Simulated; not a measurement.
In plane-wave PAW PBE, Zr$_{2}$Cu in the MoSi2 or CaC2 type structure (I4/mmm) relaxes to a = 3.231 Å, c = 11.203 Å. Cu has 8 nearest neighbours from 2.86 Å (cubic). Its formation energy from the elements is -0.15 eV/atom, with no fitted shifts.

Electronic character: metallic (no gap).

An equation-of-state fit gives a bulk modulus of 109 GPa.

Measured, for comparison: ΔH_f (eV/atom) -0.11 [room temperature; 298 K; as given in Amanda Wang, Ryan Kingsbury, Matthew McDermott et al., Scientific Reports (2021), doi:10.1038/s41598-021-94550-5] against -0.15. The calculation is for a static lattice.

The workflow started from an entry of the Crystallography Open Database (COD), which files this formula under 2 space groups. Whether it is the stable phase at ambient conditions was not checked. The cell was relaxed with PBE under the symmetry of its start; its stability against distortions is not shown here. The run is not spin-polarised. Axis ratios of metals converge slowly with the k-mesh, so a and c are less sure than the volume. The references are the lowest solids computed at this level, not always the standard phases. Spin–orbit coupling is left out wherever it is not named.

Potentials: the later of the program's two PAW sets.
